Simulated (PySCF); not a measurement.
# Thiohydroxylamine (H₃SN): electronic excitations at several levels of theory

How much do the electronic excitations of Thiohydroxylamine (H₃SN) (`NS`) depend on the level of theory, and what does each level cost?

Programs: PySCF 2.14.0, with density-fitted response routines of our own. Each step states its level of theory. These are calculated values for one molecule in the gas phase, unless marked as measured. Atoms count from 0, in the outputs and in this text.

**Experimental background.**

From NIST CCCBDB Release 22 (SRD 101), experimental dipoles, for the gas: dipole moment 0.961 D.

The results are compared with them further down.

## (1) The starting structure

5 atoms, charge 0, multiplicity 1; geometry from: MMFF94s.

Bonds of the start (Å): N0–S1 1.66, N0–H2 1.02, N0–H3 1.02, S1–H4 1.35.

## (2) Relaxing the molecule at PBE0-D3(BJ)/def2-SVP

The job: settings as JSON, then the geometry in Å.

```
{"job": {"xc": "PBE0", "basis": "def2-SVP", "d3": "d3bj", "grid": 1, "kind": "geom"}, "charge": 0, "multiplicity": 1}
N     -0.543998     0.084718     0.218534
S      0.881980    -0.643487    -0.200410
H     -1.320419    -0.571605     0.127377
H     -0.761460     0.854234    -0.415329
H      1.743898     0.276139     0.269829
```

On the command line:

```bash
$ OMP_NUM_THREADS=1 python probes_run.py task.json out
```

This one command runs all jobs of the session in turn.

Output:

```text
step   0  E = -454.34082188  max force = 0.038384
step   1  E = -454.34753373  max force = 0.006513
step   2  E = -454.34904269  max force = 0.004306
step   3  E = -454.35001631  max force = 0.002009
step   4  E = -454.35027286  max force = 0.002182
step   5  E = -454.35030243  max force = 0.001378
step   6  E = -454.35032414  max force = 0.000313
step   7  E = -454.35032672  max force = 0.000100
optimisation converged
```

Run time: 3.9 s. Hardware: 1 thread, shared host.

Relaxation path:

| step | energy from step 0 (eV) | largest force component (eV/Å) |
| --- | --- | --- |
| 0 | 0.0000 | 1.9738 |
| 1 | -0.1826 | 0.3349 |
| 2 | -0.2237 | 0.2214 |
| 3 | -0.2502 | 0.1033 |
| 4 | -0.2572 | 0.1122 |
| 5 | -0.2580 | 0.0709 |
| 6 | -0.2586 | 0.0161 |
| 7 | -0.2586 | 0.0051 |

Close pairs (by a distance rule), those that changed most:

| bond | before (Å) | after (Å) | change (Å) |
| --- | --- | --- | --- |
| N0–S1 | 1.655 | 1.714 | +0.059 |
| S1–H4 | 1.345 | 1.356 | +0.011 |
| N0–H2 | 1.021 | 1.017 | -0.004 |
| N0–H3 | 1.020 | 1.017 | -0.004 |

The final coordinates are the input of the step that follows.

| at the end point | value |
| --- | --- |
| point group (found at 0.08 Å tolerance) | Cs |
| rotational constants (GHz, main isotopes) | 146.4, 14.268, 14.001 |
| dipole moment (D) | 0.96 |

## (3) TDDFT and polarisability: HF/def2-SVPD

The job: settings as JSON, then the geometry in Å.

```
{"job": {"kind": "uv", "xc": "HF", "basis": "def2-SVPD", "ip": true}, "charge": 0, "multiplicity": 1}
N     -0.543211     0.181788     0.115144
S      0.951440    -0.470284    -0.412384
H     -1.194785    -0.559839     0.357910
H     -0.953774     0.770137    -0.605172
H      1.740330     0.078199     0.544504
```

With the program's defaults for keys left out, this is: TDDFT HF/def2-SVPD, vertical, gas phase, core orbitals frozen in the response.

Output:

```text
final grid: 38856 points
cycle   1  E = -453.5177279561  dE =  2.261e-02  |g| = 2.548e-01  |ddm| = 2.165e+00
cycle   2  E = -453.5403071956  dE = -2.258e-02  |g| = 8.548e-02  |ddm| = 3.631e-01
cycle   3  E = -453.5423355510  dE = -2.028e-03  |g| = 3.597e-02  |ddm| = 1.193e-01
cycle   4  E = -453.5428138494  dE = -4.783e-04  |g| = 1.039e-02  |ddm| = 4.682e-02
cycle   5  E = -453.5428806650  dE = -6.682e-05  |g| = 2.439e-03  |ddm| = 2.185e-02
cycle   6  E = -453.5428873596  dE = -6.695e-06  |g| = 7.455e-04  |ddm| = 8.110e-03
cycle   7  E = -453.5428879492  dE = -5.896e-07  |g| = 2.285e-04  |ddm| = 2.689e-03
cycle   8  E = -453.5428880022  dE = -5.307e-08  |g| = 6.548e-05  |ddm| = 7.762e-04
cycle   9  E = -453.5428880065  dE = -4.292e-09  |g| = 1.927e-05  |ddm| = 2.007e-04
cycle  10  E = -453.5428880069  dE = -3.872e-10  |g| = 4.591e-06  |ddm| = 6.818e-05
converged SCF energy = -453.5428880069

Static polarisability (au): isotropic 30.834, principal 27.814 28.421 36.267

Singlet excitations
state   eV       nm        f      main configurations
  1   5.7403    216.0   0.00260   H->L 0.52, H->L+4 0.20, H->L+7 0.13
  2   6.9117    179.4   0.03951   H->L+1 0.78
  3   7.0235    176.5   0.04606   H-1->L 0.71, H-1->L+7 0.11, H-1->L+5 0.09
  4   7.9911    155.2   0.04191   H->L+2 0.41, H->L+4 0.29, H->L 0.20
  5   8.1790    151.6   0.05686   H-1->L+1 0.62, H->L+3 0.12
  6   8.5907    144.3   0.01367   H->L+3 0.84
  7   8.6045    144.1   0.03013   H->L+2 0.50, H->L+4 0.31, H->L+1 0.11
  8   8.9589    138.4   0.10314   H-1->L+4 0.46, H-1->L+2 0.16, H-1->L+1 0.12
  9   9.2083    134.6   0.00000   H-1->L+3 0.75, H-1->L+6 0.14
 10   9.5244    130.2   0.05357   H->L+7 0.50, H->L 0.19, H->L+5 0.13

Triplet excitations (Tamm-Dancoff, eV): 4.9594 5.8830 6.0891 7.3246
Vertical ionisation energy (delta-SCF) = 8.7182 eV
```

Wall time 0.9 s (1 thread, shared host).

The orbitals next to the gap, with their largest atomic shares:

| orbital | eV | atoms |
| --- | --- | --- |
| HOMO−3 | -16.21 | S1 38 %, N0 35 %, H4 18 % |
| HOMO−2 | -15.06 | S1 47 %, N0 38 %, H4 6 % |
| HOMO−1 | -11.08 | N0 52 %, S1 32 %, H4 8 % |
| HOMO | -10.06 | S1 79 %, N0 11 %, H4 6 % |
| LUMO | 2.08 | S1 77 %, H3 7 %, H2 7 % |
| LUMO+1 | 2.54 | S1 78 %, H4 14 %, N0 4 % |
| LUMO+2 | 3.10 | S1 92 % |

With each of the 10 states as a Gaussian band of 0.4 eV half-width at 1/e, the curve within the window shown has maxima at 216 nm (ε 110), 178 nm (ε 3,400), 151 nm (ε 4,400), 139 nm (ε 5,400) L/(mol cm). Beyond the last state computed it falls off for lack of states. The curve at chosen wavelengths:

nm, ε (L/mol/cm) and a bar:
```
      126       1275 #######
      131       3040 #################
      135       4386 #########################
      140       5351 ##############################
      144       4572 ##########################
      149       4315 ########################
      154       3989 ######################
      158       2658 ###############
      163       1247 #######
      167       1316 #######
      172       2526 ##############
      177       3389 ###################
      181       3072 #################
      186       1884 ###########
      190        991 ######
      195        346 ##
      200        118 #
      204         79 
      209         89 
      213        103 #
      218        103 #
      223         85 
      227         64 
      232         39 
      236         23 
      241         11
```

Ground-state properties from the same run:

| property | computed | measured |
| --- | --- | --- |
| dipole moment (D) | 1.05 | 0.96 |
| polarisability (Å³) | 4.57 | – |
| HOMO–LUMO gap (eV) | 12.14 | – |
| −ε(HOMO) (eV) | 10.06 | – |

Measured: gas; NIST CCCBDB Release 22 (SRD 101), experimental dipoles.

## (4) Ultraviolet spectrum: LDA/def2-SVPD

The job: settings as JSON, then the geometry in Å.

```
{"job": {"kind": "uv", "xc": "LDA", "basis": "def2-SVPD", "ip": true}, "charge": 0, "multiplicity": 1}
N     -0.543211     0.181788     0.115144
S      0.951440    -0.470284    -0.412384
H     -1.194785    -0.559839     0.357910
H     -0.953774     0.770137    -0.605172
H      1.740330     0.078199     0.544504
```

With the program's defaults for keys left out, this is: TDDFT LDA/def2-SVPD, vertical, gas phase, core orbitals frozen in the response.

Output:

```text
coarse grid: 4552 points
cycle   1  E = -452.6605600380  dE =  7.918e-02  |g| = 3.140e-01  |ddm| = 2.282e+00
cycle   2  E = -452.5998833328  dE =  6.068e-02  |g| = 6.079e-01  |ddm| = 1.339e+00
cycle   3  E = -452.6837486151  dE = -8.387e-02  |g| = 8.499e-02  |ddm| = 7.787e-01
cycle   4  E = -452.6858703320  dE = -2.122e-03  |g| = 2.042e-02  |ddm| = 1.357e-01
cycle   5  E = -452.6859775816  dE = -1.072e-04  |g| = 4.957e-03  |ddm| = 2.823e-02
cycle   6  E = -452.6859844345  dE = -6.853e-06  |g| = 8.929e-04  |ddm| = 6.838e-03
final grid: 38856 points
cycle   7  E = -452.7344708500  dE = -1.015e-05  |g| = 1.989e-03  |ddm| = 1.249e-02
cycle   8  E = -452.7344688343  dE =  2.016e-06  |g| = 3.591e-03  |ddm| = 5.131e-03
cycle   9  E = -452.7344717376  dE = -2.903e-06  |g| = 5.571e-04  |ddm| = 4.149e-03
cycle  10  E = -452.7344718177  dE = -8.010e-08  |g| = 1.801e-04  |ddm| = 8.895e-04
cycle  11  E = -452.7344718272  dE = -9.417e-09  |g| = 1.920e-05  |ddm| = 2.442e-04
cycle  12  E = -452.7344718273  dE = -1.378e-10  |g| = 3.924e-06  |ddm| = 3.302e-05
converged SCF energy = -452.7344718273

Static polarisability (au): isotropic 33.994, principal 30.933 31.540 39.507

Singlet excitations
state   eV       nm        f      main configurations
  1   4.9504    250.5   0.00278   H->L 0.98
  2   5.4190    228.8   0.02481   H-1->L 0.97
  3   5.8821    210.8   0.04581   H->L+1 0.97
  4   6.2079    199.7   0.01762   H-1->L+1 0.98
  5   6.5789    188.5   0.00883   H->L+2 0.99
  6   7.0881    174.9   0.00387   H->L+3 0.64, H-1->L+2 0.33
  7   7.1100    174.4   0.07836   H-1->L+2 0.61, H->L+3 0.35
  8   7.4206    167.1   0.00105   H->L+4 0.83, H-1->L+3 0.12
  9   7.4595    166.2   0.00131   H-1->L+3 0.88, H->L+4 0.11
 10   7.8691    157.6   0.01650   H-1->L+4 0.94

Triplet excitations (Tamm-Dancoff, eV): 4.5098 4.8568 5.4789 5.9018
Vertical ionisation energy (delta-SCF) = 9.9308 eV
```

Wall time 3.7 s (1 thread, shared host).

In short: HOMO -5.93 eV, LUMO -1.20 eV; lowest singlet 4.95 eV.

## (5) Excited states and response: PBE/def2-SVPD

The job: settings as JSON, then the geometry in Å.

```
{"job": {"kind": "uv", "xc": "PBE", "basis": "def2-SVPD", "ip": true}, "charge": 0, "multiplicity": 1}
N     -0.543211     0.181788     0.115144
S      0.951440    -0.470284    -0.412384
H     -1.194785    -0.559839     0.357910
H     -0.953774     0.770137    -0.605172
H      1.740330     0.078199     0.544504
```

Level: TDDFT PBE/def2-SVPD, vertical, gas phase, core orbitals frozen in the response.

Output:

```text
coarse grid: 4552 points
cycle   1  E = -454.2559348837  dE =  7.949e-02  |g| = 3.095e-01  |ddm| = 2.290e+00
cycle   2  E = -454.1985577012  dE =  5.738e-02  |g| = 5.897e-01  |ddm| = 1.183e+00
cycle   3  E = -454.2779934751  dE = -7.944e-02  |g| = 8.128e-02  |ddm| = 7.011e-01
cycle   4  E = -454.2799882157  dE = -1.995e-03  |g| = 1.671e-02  |ddm| = 1.289e-01
cycle   5  E = -454.2800623771  dE = -7.416e-05  |g| = 4.291e-03  |ddm| = 2.384e-02
cycle   6  E = -454.2800674279  dE = -5.051e-06  |g| = 8.240e-04  |ddm| = 5.849e-03
final grid: 38856 points
cycle   7  E = -454.3293483134  dE = -1.506e-06  |g| = 9.655e-03  |ddm| = 2.844e-02
cycle   8  E = -454.3292725448  dE =  7.577e-05  |g| = 2.049e-02  |ddm| = 2.910e-02
cycle   9  E = -454.3293683522  dE = -9.581e-05  |g| = 1.052e-03  |ddm| = 2.130e-02
cycle  10  E = -454.3293686992  dE = -3.471e-07  |g| = 2.049e-04  |ddm| = 1.585e-03
cycle  11  E = -454.3293687128  dE = -1.361e-08  |g| = 3.343e-05  |ddm| = 2.846e-04
cycle  12  E = -454.3293687132  dE = -3.521e-10  |g| = 6.758e-06  |ddm| = 5.054e-05
converged SCF energy = -454.3293687132

Static polarisability (au): isotropic 33.732, principal 30.573 31.358 39.266

Singlet excitations
state   eV       nm        f      main configurations
  1   4.9372    251.1   0.00268   H->L 0.98
  2   5.4094    229.2   0.02498   H-1->L 0.98
  3   5.8660    211.4   0.04384   H->L+1 0.97
  4   6.1864    200.4   0.01680   H-1->L+1 0.98
  5   6.5368    189.7   0.00946   H->L+2 0.99
  6   6.9973    177.2   0.01244   H->L+3 0.92
  7   7.0566    175.7   0.07113   H-1->L+2 0.88
  8   7.2982    169.9   0.00106   H->L+4 0.85, H-1->L+3 0.10
  9   7.3348    169.0   0.00100   H-1->L+3 0.90, H->L+4 0.10
 10   7.7566    159.8   0.01247   H-1->L+4 0.94

Triplet excitations (Tamm-Dancoff, eV): 4.4187 4.7748 5.3977 5.8255
Vertical ionisation energy (delta-SCF) = 9.7205 eV
```

Run time: 5.7 s. Hardware: 1 thread, shared host.

Key values: HOMO -5.85 eV, LUMO -1.09 eV; lowest singlet 4.94 eV.

## (6) Excited states and response: B3LYP/def2-SVPD

The job: settings as JSON, then the geometry in Å.

```
{"job": {"kind": "uv", "xc": "B3LYP", "basis": "def2-SVPD", "ip": true}, "charge": 0, "multiplicity": 1}
N     -0.543211     0.181788     0.115144
S      0.951440    -0.470284    -0.412384
H     -1.194785    -0.559839     0.357910
H     -0.953774     0.770137    -0.605172
H      1.740330     0.078199     0.544504
```

Level: TDDFT B3LYP/def2-SVPD, vertical, gas phase, core orbitals frozen in the response.

Output:

```text
coarse grid: 4552 points
cycle   1  E = -454.5328296684  dE =  6.448e-02  |g| = 2.528e-01  |ddm| = 2.261e+00
cycle   2  E = -454.5233608531  dE =  9.469e-03  |g| = 3.393e-01  |ddm| = 9.043e-01
cycle   3  E = -454.5485061496  dE = -2.515e-02  |g| = 5.713e-02  |ddm| = 4.241e-01
cycle   4  E = -454.5493537271  dE = -8.476e-04  |g| = 1.024e-02  |ddm| = 7.412e-02
cycle   5  E = -454.5493812088  dE = -2.748e-05  |g| = 2.729e-03  |ddm| = 1.642e-02
cycle   6  E = -454.5493832325  dE = -2.024e-06  |g| = 4.865e-04  |ddm| = 3.969e-03
final grid: 38856 points
cycle   7  E = -454.5883979504  dE = -7.033e-06  |g| = 2.935e-03  |ddm| = 1.211e-02
cycle   8  E = -454.5883946210  dE =  3.329e-06  |g| = 4.858e-03  |ddm| = 7.446e-03
cycle   9  E = -454.5883998259  dE = -5.205e-06  |g| = 2.087e-04  |ddm| = 4.871e-03
cycle  10  E = -454.5883998394  dE = -1.345e-08  |g| = 7.026e-05  |ddm| = 3.973e-04
cycle  11  E = -454.5883998407  dE = -1.374e-09  |g| = 1.361e-05  |ddm| = 1.022e-04
cycle  12  E = -454.5883998408  dE = -6.139e-11  |g| = 3.583e-06  |ddm| = 2.023e-05
converged SCF energy = -454.5883998408

Static polarisability (au): isotropic 32.922, principal 29.840 30.460 38.465

Singlet excitations
state   eV       nm        f      main configurations
  1   5.1275    241.8   0.00253   H->L 0.97
  2   5.7439    215.9   0.02771   H-1->L 0.99
  3   6.0577    204.7   0.04021   H->L+1 0.99
  4   6.6455    186.6   0.01964   H-1->L+1 0.98
  5   6.8315    181.5   0.01490   H->L+2 0.96
  6   7.3793    168.0   0.02184   H->L+3 0.97
  7   7.4575    166.3   0.06999   H-1->L+2 0.94
  8   7.5932    163.3   0.00363   H->L+4 0.95
  9   7.7359    160.3   0.00055   H-1->L+3 0.97
 10   8.2272    150.7   0.01773   H-1->L+4 0.97

Triplet excitations (Tamm-Dancoff, eV): 4.5980 5.0736 5.5597 6.2658
Vertical ionisation energy (delta-SCF) = 9.8175 eV
```

It took 6.3 s on 1 thread, shared host.

Key values: HOMO -6.88 eV, LUMO -0.51 eV; lowest singlet 5.13 eV.

## (7) TDDFT and polarisability: PBE0/def2-SVPD

The job: settings as JSON, then the geometry in Å.

```
{"job": {"kind": "uv", "xc": "PBE0", "basis": "def2-SVPD", "ip": true}, "charge": 0, "multiplicity": 1}
N     -0.543211     0.181788     0.115144
S      0.951440    -0.470284    -0.412384
H     -1.194785    -0.559839     0.357910
H     -0.953774     0.770137    -0.605172
H      1.740330     0.078199     0.544504
```

With the program's defaults for keys left out, this is: TDDFT PBE0/def2-SVPD, vertical, gas phase, core orbitals frozen in the response.

Output:

```text
coarse grid: 4552 points
cycle   1  E = -454.3141878587  dE =  5.538e-02  |g| = 2.203e-01  |ddm| = 2.240e+00
cycle   2  E = -454.3138023144  dE =  3.855e-04  |g| = 2.450e-01  |ddm| = 7.292e-01
cycle   3  E = -454.3266226195  dE = -1.282e-02  |g| = 5.216e-02  |ddm| = 3.091e-01
cycle   4  E = -454.3272896902  dE = -6.671e-04  |g| = 8.942e-03  |ddm| = 6.332e-02
cycle   5  E = -454.3273111565  dE = -2.147e-05  |g| = 2.282e-03  |ddm| = 1.450e-02
cycle   6  E = -454.3273125766  dE = -1.420e-06  |g| = 4.241e-04  |ddm| = 3.513e-03
final grid: 38856 points
cycle   7  E = -454.3647064695  dE = -5.873e-06  |g| = 6.063e-03  |ddm| = 2.121e-02
cycle   8  E = -454.3646953559  dE =  1.111e-05  |g| = 9.245e-03  |ddm| = 1.492e-02
cycle   9  E = -454.3647146720  dE = -1.932e-05  |g| = 4.516e-04  |ddm| = 9.279e-03
cycle  10  E = -454.3647147285  dE = -5.646e-08  |g| = 7.845e-05  |ddm| = 6.937e-04
cycle  11  E = -454.3647147303  dE = -1.769e-09  |g| = 1.863e-05  |ddm| = 1.218e-04
cycle  12  E = -454.3647147304  dE = -1.128e-10  |g| = 3.990e-06  |ddm| = 2.428e-05
converged SCF energy = -454.3647147304

Static polarisability (au): isotropic 32.465, principal 29.421 30.045 37.927

Singlet excitations
state   eV       nm        f      main configurations
  1   5.2732    235.1   0.00249   H->L 0.96
  2   5.9179    209.5   0.02958   H-1->L 0.98
  3   6.2770    197.5   0.04126   H->L+1 0.99
  4   6.9103    179.4   0.02082   H-1->L+1 0.97
  5   7.0628    175.5   0.01846   H->L+2 0.94
  6   7.6346    162.4   0.02583   H->L+3 0.98
  7   7.6910    161.2   0.06830   H-1->L+2 0.93
  8   7.8323    158.3   0.00448   H->L+4 0.94
  9   8.0158    154.7   0.00050   H-1->L+3 0.97
 10   8.4748    146.3   0.01892   H-1->L+4 0.96

Triplet excitations (Tamm-Dancoff, eV): 4.6553 5.1563 5.7183 6.4575
Vertical ionisation energy (delta-SCF) = 9.7541 eV
```

Run time: 5.2 s. Hardware: 1 thread, shared host.

Key values: HOMO -7.11 eV, LUMO -0.21 eV; lowest singlet 5.27 eV.

## (8) TDDFT and polarisability: BHandHLYP/def2-SVPD

The job: settings as JSON, then the geometry in Å.

```
{"job": {"kind": "uv", "xc": "BHandHLYP", "basis": "def2-SVPD", "ip": true}, "charge": 0, "multiplicity": 1}
N     -0.543211     0.181788     0.115144
S      0.951440    -0.470284    -0.412384
H     -1.194785    -0.559839     0.357910
H     -0.953774     0.770137    -0.605172
H      1.740330     0.078199     0.544504
```

With the program's defaults for keys left out, this is: TDDFT BHandHLYP/def2-SVPD, vertical, gas phase, core orbitals frozen in the response.

Output:

```text
coarse grid: 4552 points
cycle   1  E = -454.4920475551  dE =  4.397e-02  |g| = 1.983e-01  |ddm| = 2.210e+00
cycle   2  E = -454.5022147617  dE = -1.017e-02  |g| = 1.031e-01  |ddm| = 5.440e-01
cycle   3  E = -454.5042719930  dE = -2.057e-03  |g| = 4.055e-02  |ddm| = 1.519e-01
cycle   4  E = -454.5046301968  dE = -3.582e-04  |g| = 8.297e-03  |ddm| = 4.623e-02
cycle   5  E = -454.5046528047  dE = -2.261e-05  |g| = 2.229e-03  |ddm| = 1.395e-02
cycle   6  E = -454.5046544652  dE = -1.661e-06  |g| = 4.558e-04  |ddm| = 3.630e-03
final grid: 38856 points
cycle   7  E = -454.5293312513  dE = -3.634e-06  |g| = 1.429e-03  |ddm| = 7.300e-03
cycle   8  E = -454.5293312377  dE =  1.365e-08  |g| = 1.585e-03  |ddm| = 3.281e-03
cycle   9  E = -454.5293317834  dE = -5.457e-07  |g| = 1.084e-04  |ddm| = 1.507e-03
cycle  10  E = -454.5293317890  dE = -5.642e-09  |g| = 5.998e-05  |ddm| = 2.769e-04
cycle  11  E = -454.5293317903  dE = -1.272e-09  |g| = 8.610e-06  |ddm| = 9.321e-05
cycle  12  E = -454.5293317903  dE = -5.548e-11  |g| = 2.764e-06  |ddm| = 2.411e-05
converged SCF energy = -454.5293317903

Static polarisability (au): isotropic 31.756, principal 28.748 29.267 37.251

Singlet excitations
state   eV       nm        f      main configurations
  1   5.4066    229.3   0.00250   H->L 0.83, H->L+4 0.09
  2   6.2660    197.9   0.03277   H-1->L 0.93
  3   6.4299    192.8   0.03746   H->L+1 0.96
  4   7.3420    168.9   0.02728   H-1->L+1 0.89
  5   7.3506    168.7   0.02498   H->L+2 0.57, H->L+4 0.29, H->L 0.11
  6   7.9633    155.7   0.02582   H->L+3 0.97
  7   8.0807    153.4   0.00958   H->L+4 0.58, H->L+2 0.38
  8   8.0971    153.1   0.07908   H-1->L+2 0.53, H-1->L+4 0.33
  9   8.3716    148.1   0.00025   H-1->L+3 0.90
 10   8.9189    139.0   0.02348   H-1->L+4 0.58, H-1->L+2 0.36

Triplet excitations (Tamm-Dancoff, eV): 4.7972 5.4619 5.8320 6.8625
Vertical ionisation energy (delta-SCF) = 9.6743 eV
```

Wall time 5.2 s (1 thread, shared host).

In short: HOMO -8.26 eV, LUMO 0.47 eV; lowest singlet 5.41 eV.

## (9) Excited states and response: CAM-B3LYP/def2-SVPD

The job: settings as JSON, then the geometry in Å.

```
{"job": {"kind": "uv", "xc": "CAM-B3LYP", "basis": "def2-SVPD", "ip": true}, "charge": 0, "multiplicity": 1}
N     -0.543211     0.181788     0.115144
S      0.951440    -0.470284    -0.412384
H     -1.194785    -0.559839     0.357910
H     -0.953774     0.770137    -0.605172
H      1.740330     0.078199     0.544504
```

Level: TDDFT CAM-B3LYP/def2-SVPD, vertical, gas phase, core orbitals frozen in the response.

Output:

```text
coarse grid: 4552 points
cycle   1  E = -454.4970799391  dE =  3.600e-02  |g| = 2.201e-01  |ddm| = 2.240e+00
cycle   2  E = -454.5079052530  dE = -1.083e-02  |g| = 1.468e-01  |ddm| = 6.799e-01
cycle   3  E = -454.5119842526  dE = -4.079e-03  |g| = 4.941e-02  |ddm| = 1.885e-01
cycle   4  E = -454.5125212965  dE = -5.370e-04  |g| = 8.673e-03  |ddm| = 5.574e-02
cycle   5  E = -454.5125464279  dE = -2.513e-05  |g| = 2.627e-03  |ddm| = 1.572e-02
cycle   6  E = -454.5125488040  dE = -2.376e-06  |g| = 5.291e-04  |ddm| = 4.899e-03
final grid: 38856 points
cycle   7  E = -454.5523217541  dE = -6.382e-06  |g| = 1.974e-03  |ddm| = 8.784e-03
cycle   8  E = -454.5523214491  dE =  3.050e-07  |g| = 2.417e-03  |ddm| = 4.357e-03
cycle   9  E = -454.5523226834  dE = -1.234e-06  |g| = 1.200e-04  |ddm| = 2.217e-03
cycle  10  E = -454.5523226899  dE = -6.565e-09  |g| = 6.710e-05  |ddm| = 3.016e-04
cycle  11  E = -454.5523226915  dE = -1.547e-09  |g| = 1.020e-05  |ddm| = 1.012e-04
cycle  12  E = -454.5523226916  dE = -8.208e-11  |g| = 3.231e-06  |ddm| = 2.965e-05
converged SCF energy = -454.5523226916

Static polarisability (au): isotropic 32.381, principal 29.434 29.930 37.779

Singlet excitations
state   eV       nm        f      main configurations
  1   5.2531    236.0   0.00253   H->L 0.86
  2   5.9697    207.7   0.02822   H-1->L 0.95
  3   6.2481    198.4   0.03934   H->L+1 0.97
  4   7.0316    176.3   0.02400   H-1->L+1 0.93
  5   7.1594    173.2   0.02057   H->L+2 0.62, H->L+4 0.27, H->L 0.09
  6   7.7581    159.8   0.02697   H->L+3 0.97
  7   7.7875    159.2   0.07106   H-1->L+2 0.60, H-1->L+4 0.31
  8   7.8790    157.4   0.00901   H->L+4 0.63, H->L+2 0.34
  9   8.0596    153.8   0.00039   H-1->L+3 0.92
 10   8.5882    144.4   0.02266   H-1->L+4 0.63, H-1->L+2 0.32

Triplet excitations (Tamm-Dancoff, eV): 4.6799 5.2616 5.6992 6.5960
Vertical ionisation energy (delta-SCF) = 9.8361 eV
```

It took 6.4 s on 1 thread, shared host.

In short: HOMO -8.50 eV, LUMO 0.59 eV; lowest singlet 5.25 eV.

[end of part 1 of 2]
